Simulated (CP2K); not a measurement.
**OH (SMILES [OH]) at UHF/3-21G**

What is the vertical doublet–quartet gap of OH at UHF/3-21G? 

Program for the calculation: CP2K 2026.2.

4 further runs of the same task are left out: 2 that didn't finish, 2 set aside as unsound or not needed.

**Experimental background.**

The best established values for the free radical concern the A ²Σ⁺–X ²Π transition. Comb-referenced laser-induced fluorescence on a cold molecular beam puts the v = 0 origin of A at 971954529.2 MHz for ¹⁶OH and at 973940524.8 MHz for ¹⁶OD, the latter with errors of 0.021 and 0.062 MHz [1]. These are origins of an effective Hamiltonian written in N². The stretch is softer in A than in X, so zero-point energy lowers the origin by roughly 280 cm⁻¹ in OH and 200 cm⁻¹ in OD relative to the difference between the potential minima.

For OD, a fit to earlier term values gives 32528.873 cm⁻¹, counted from the lowest X level [2]. This is about 42 cm⁻¹ above the beam value because the zero of energy differs.

The rotational constants of A (v = 0) are 508601.5809 ± 0.0053 MHz for OH and 271124.841 ± 0.013 MHz for OD [1]. For X (v = 0), a global fit from earlier work gives 555661.4693 and 296158.6891 MHz [1], while another set based on earlier data has 18.5504 and 9.8831 cm⁻¹ [2]. The two OH values differ by about 0.016 cm⁻¹, probably through the form of the Hamiltonian. The spin-orbit constant of X in OH, also from earlier data, is −139.0746 cm⁻¹ [2].

Hyperfine constants of A (v = 0) come from fits that join the beam lines to earlier splittings. For the proton, b_F is 772.077 ± 0.026 MHz and c is 161.732 ± 0.068 MHz; for the deuteron they are 118.468 ± 0.020 and 24.863 ± 0.056 MHz, with eQq₀ = 0.277 ± 0.026 MHz [1]. The ratios of H to D, near 6.5, are those expected from the nuclear moments.

The D ²Σ⁻ state was measured by vacuum-ultraviolet Fourier-transform absorption in discharges through water vapour and helium. Counted from the lowest X level, its v = 0 and v = 1 origins are 81798.3457 ± 0.0084 and 84361.745 ± 0.033 cm⁻¹ in OH, and 81904.8700 ± 0.0092 and 83813.5024 ± 0.0059 cm⁻¹ in OD [2]. The vibrational intervals are thus 2563.40 and 1908.63 cm⁻¹. In OD, B is 8.22893 ± 0.00045 cm⁻¹ for v = 0 and 8.0568 ± 0.0059 cm⁻¹ for v = 1 [2].

Matrix values are less direct. The OH stretch lies at 3548.5 cm⁻¹ in irradiated, carbon-doped solid argon at 10 K [4]. A harmonic frequency for the free radical should be roughly 190 cm⁻¹ higher, mostly through anharmonicity, with some 20 cm⁻¹ due to the matrix. In solid neon at 7 K, OH from photolysed trace water shows sharp lines at 308 and 283 nm [3], which match the 0–0 and 1–0 bands of A–X.

The most doubtful value for structural comparison is B = 15.201 ± 0.014 cm⁻¹ for D (v = 0) in OH, a locally perturbed level fitted with higher-order terms [2]. It is about two per cent below what mass scaling from OD gives.

Sources

[1] "Precision spectra of $A\, ^2\Sigma^+,v'=0 \leftarrow X\, ^2\Pi_{3/2},v''=0,J''=3/2$ transitions in $^{16}$OH and $^{16}$OD" (2018, arXiv:1805.10194)
[2] "High-resolution one-photon absorption spectroscopy of the $D\,{}^2\Sigma^- \leftarrow X\,{}^2\Pi$ system of radical OH and OD" (2017, arXiv:1709.02509)
[3] "Can neutral and ionized PAHs be carriers of the UV extinction bump and the diffuse interstellar bands?" (2011, arXiv:1108.2972)
[4] "Laboratory experiments on the low temperature formation of carbonaceous grains in the ISM" (2017, arXiv:1710.08445)

This is context; the session makes no direct comparison.

### 1 The system as given

OH: 2 atoms, total charge 0, spin state doublet. As SMILES, `[OH]`. The shape is that of a PBE0-D4/def2-TZVP optimisation.

Bond lengths: O1–H2 0.973 Å.

### 2 The energy at UHF/3-21G

Contents of job.inp:

```
&GLOBAL
    PROJECT job
    RUN_TYPE ENERGY
    PRINT_LEVEL MEDIUM
&END GLOBAL

&FORCE_EVAL
    METHOD QS
    &DFT
        BASIS_SET_FILE_NAME ./3_21g.basis
        POTENTIAL_FILE_NAME POTENTIAL
        CHARGE 0
        MULTIPLICITY 2
        UKS T
        ! Quickstep
        &QS
            METHOD GAPW
            EPS_DEFAULT 1.0E-10
        &END QS
        ! real-space grids
        &MGRID
            CUTOFF 280
            REL_CUTOFF 50
            NGRIDS 4
        &END MGRID
        &POISSON
            PERIODIC NONE
            POISSON_SOLVER WAVELET
        &END POISSON
        &SCF
            SCF_GUESS ATOMIC
            EPS_SCF 1.0E-07
            MAX_SCF 100
            ADDED_MOS 3
            &DIAGONALIZATION
                ALGORITHM STANDARD
            &END DIAGONALIZATION
            &MIXING
                METHOD DIRECT_P_MIXING
                ALPHA 0.4
            &END MIXING
        &END SCF
        &XC
            &XC_FUNCTIONAL NONE
            &END XC_FUNCTIONAL
            &HF
                FRACTION 1
                &SCREENING
                    EPS_SCHWARZ 1.0E-10
                    SCREEN_ON_INITIAL_P F
                &END SCREENING
                &INTERACTION_POTENTIAL
                    POTENTIAL_TYPE COULOMB
                &END INTERACTION_POTENTIAL
                &MEMORY
                    MAX_MEMORY 1050
                &END MEMORY
            &END HF
        &END XC
        ! extra output
        &PRINT
            &MOMENTS
                PERIODIC F
                REFERENCE COM
                MAX_MOMENT 1
            &END MOMENTS
            &MO ON
                ENERGIES T
                OCCUPATION_NUMBERS T
                NDIGITS 6
                &EACH
                    QS_SCF 0
                &END EACH
                ADD_LAST NUMERIC
            &END MO
            &LOWDIN ON
            &END LOWDIN
            &HIRSHFELD OFF
            &END HIRSHFELD
        &END PRINT
    &END DFT
    &SUBSYS
        ! vacuum box
        &CELL
            ABC [angstrom] 10.8 10.8 10.8
            PERIODIC NONE
        &END CELL
        &COORD
            O      0.415880    -0.133150     0.214550
            H     -0.415880     0.133150    -0.214550
        &END COORD
        &TOPOLOGY
            &CENTER_COORDINATES
            &END CENTER_COORDINATES
        &END TOPOLOGY
        &KIND O
            BASIS_SET 3-21G
            POTENTIAL ALL
            LEBEDEV_GRID 194
            RADIAL_GRID 100
        &END KIND
        &KIND H
            BASIS_SET 3-21G
            POTENTIAL ALL
            LEBEDEV_GRID 194
            RADIAL_GRID 100
        &END KIND
    &END SUBSYS
&END FORCE_EVAL
```

Command:

```bash
$ OMP_NUM_THREADS=1 cp2k.psmp -i job.inp > job.out 2>&1
```

What it wrote:

```text
CP2K| version string:                                       CP2K version 2026.2
[...]
 GLOBAL| Method name                                                        CP2K
[...]
 GLOBAL| Run type                                                         ENERGY
[...]
 DFT| Spin unrestricted (spin-polarized) Kohn-Sham calculation               UKS
 DFT| Multiplicity                                                             2
[...]
 DFT| Charge                                                                   0
[...]
 QS| Method:                                                                GAPW
[...]
 QS| Density cutoff [a.u.]:                                                140.0
[...]
 QS| Relative density cutoff [a.u.]:                                        25.0
[...]
                             - Atoms:                                          2
[...]
                             - Spherical basis functions:                     11
[...]
 Number of electrons:                                                          5
[...]
     1 P_Mix/Diag. 0.40E+00    1.2     0.29371043       -74.7700634386 -7.48E+01
[...]
    15 DIIS/Diag.  0.94E-07    0.8     0.00000002       -74.9699013711 -5.68E-14
  *** SCF run converged in    15 steps ***
[...]
  Overlap energy of the core charge distribution:               0.00000003307886
  Self energy of the core charge distribution:                -74.32059418673794
  Core Hamiltonian energy:                                     -5.70997376943864
  Hartree energy:                                              20.77411439143362
  Exchange-correlation energy:                                  0.00000000000000
  Hartree-Fock Exchange energy:                                -8.57328375872574
[...]
  Ideal and single determinant S**2 :                    0.750000       0.753153
[...]
                     Mulliken Population Analysis
 #  Atom  Element  Kind  Atomic population (alpha,beta) Net charge  Spin moment
       1     O        1         4.718659     3.654493    -0.373153     1.064166
       2     H        2         0.281341     0.345507     0.373153    -0.064166
 # Total charge and spin        5.000000     4.000000    -0.000000     1.000000
[...]
  Dipole moment [Debye]
    X= -0.1698821E+01 Y=  0.5439022E+00 Z= -0.8764116E+00  Total=      1.9874405
 ENERGY| Total FORCE_EVAL ( QS ) energy [hartree]            -74.969901371085484
[...]
```

Run time: 14 s. Hardware: 1 thread of Arm Neoverse V1, shared host; peak memory 0.73 GiB.

### 3 The quartet

Contents of job.inp:

```
&GLOBAL
   PROJECT job
   RUN_TYPE ENERGY
   PRINT_LEVEL MEDIUM
&END GLOBAL

&FORCE_EVAL
   METHOD QS
   &DFT
      BASIS_SET_FILE_NAME ./3_21g.basis
      POTENTIAL_FILE_NAME POTENTIAL
      MULTIPLICITY 4
      UKS T
      &QS
         METHOD GAPW
         EPS_DEFAULT 1.0E-10
      &END QS
      &MGRID
         CUTOFF 280
         REL_CUTOFF 50
         NGRIDS 4
      &END MGRID
      &POISSON
         PERIODIC NONE
         POISSON_SOLVER WAVELET
      &END POISSON
      &SCF
         SCF_GUESS ATOMIC
         EPS_SCF 1.0E-06
         MAX_SCF 40
         &OT
            MINIMIZER CG
            PRECONDITIONER FULL_ALL
         &END OT
         &OUTER_SCF
            EPS_SCF 1.0E-06
            MAX_SCF 10
         &END OUTER_SCF
      &END SCF
      &XC
         &XC_FUNCTIONAL NONE
         &END XC_FUNCTIONAL
         &HF
            FRACTION 1
            &SCREENING
               EPS_SCHWARZ 1.0E-10
            &END SCREENING
            &MEMORY
               MAX_MEMORY 1050
            &END MEMORY
         &END HF
      &END XC
      &PRINT
         &MOMENTS
            PERIODIC F
            REFERENCE COM
            MAX_MOMENT 1
         &END MOMENTS
         &MO_CUBES
            NLUMO 1
            NHOMO -1
            WRITE_CUBE F
         &END MO_CUBES
         &LOWDIN ON
         &END LOWDIN
         &HIRSHFELD OFF
         &END HIRSHFELD
      &END PRINT
   &END DFT
   &SUBSYS
      &CELL
         ABC 10.8 10.8 10.8
         PERIODIC NONE
      &END CELL
      &COORD
         O      0.415880    -0.133150     0.214550
         H     -0.415880     0.133150    -0.214550
      &END COORD
      &TOPOLOGY
         &CENTER_COORDINATES
         &END CENTER_COORDINATES
      &END TOPOLOGY
      &KIND O
         BASIS_SET 3-21G
         POTENTIAL ALL
         LEBEDEV_GRID 194
         RADIAL_GRID 100
      &END KIND
      &KIND H
         BASIS_SET 3-21G
         POTENTIAL ALL
         LEBEDEV_GRID 194
         RADIAL_GRID 100
      &END KIND
   &END SUBSYS
&END FORCE_EVAL
```

Command:

```bash
$ OMP_NUM_THREADS=1 cp2k.psmp -i job.inp -o job.out
```

What it wrote:

```text
CP2K| version string:                                       CP2K version 2026.2
[...]
 GLOBAL| Method name                                                        CP2K
[...]
 GLOBAL| Run type                                                         ENERGY
[...]
 DFT| Spin unrestricted (spin-polarized) Kohn-Sham calculation               UKS
 DFT| Multiplicity                                                             4
[...]
 DFT| Charge                                                                   0
[...]
 QS| Method:                                                                GAPW
[...]
 QS| Density cutoff [a.u.]:                                                140.0
[...]
 QS| Relative density cutoff [a.u.]:                                        25.0
[...]
                             - Atoms:                                          2
[...]
                             - Spherical basis functions:                     11
[...]
 Number of electrons:                                                          6
[...]
     1 OT CG       0.15E+00    1.2     0.61908749       -68.5374295803 -6.85E+01
[...]
     4 OT CG       0.16E+01    0.8     0.00000075       -74.7062040021 -9.19E-11
  *** SCF run converged in     4 steps ***
[...]
  Overlap energy of the core charge distribution:               0.00000003307886
  Self energy of the core charge distribution:                -74.32059418673794
  Core Hamiltonian energy:                                     -5.62550413133925
  Hartree energy:                                              20.95437188039980
  Exchange-correlation energy:                                  0.00000000000000
  Hartree-Fock Exchange energy:                                -8.55036799498667
[...]
                     Mulliken Population Analysis
 #  Atom  Element  Kind  Atomic population (alpha,beta) Net charge  Spin moment
       1     O        1         4.865831     2.810331     0.323838     2.055500
       2     H        2         1.134169     0.189669    -0.323838     0.944500
 # Total charge and spin        6.000000     3.000000     0.000000     3.000000
[...]
  Dipole moment [Debye]
    X=  0.1830544E+01 Y= -0.5860660E+00 Z=  0.9443665E+00  Total=      2.1415397
[...]
 HOMO - LUMO gap [eV] :   20.681453
 ENERGY| Total FORCE_EVAL ( QS ) energy [hartree]            -74.706204002137667
[...]
```

Run time: 71 s. Hardware: 1 thread of Arm Neoverse V1, shared host; peak memory 0.73 GiB.

### 4 Summary of results

Level: UHF/3-21G.

```
                                        quantity         value
                           doublet: total energy  -74.96990 Eh
                          doublet: dipole moment        1.99 D
     doublet: HOMO energy (highest over α and β)     -13.11 eV
      doublet: LUMO energy (lowest over α and β)       4.80 eV
                                   doublet: ⟨S²⟩         0.753
                           quartet: total energy  -74.70620 Eh
                          quartet: dipole moment        2.14 D
     quartet: HOMO energy (highest over α and β)      -4.13 eV
      quartet: LUMO energy (lowest over α and β)       1.48 eV
                                   quartet: ⟨S²⟩         3.754
vertical energy of the quartet above the doublet      7.176 eV
```

At this shape the quartet lies 7.18 eV (165 kcal/mol) above the doublet.
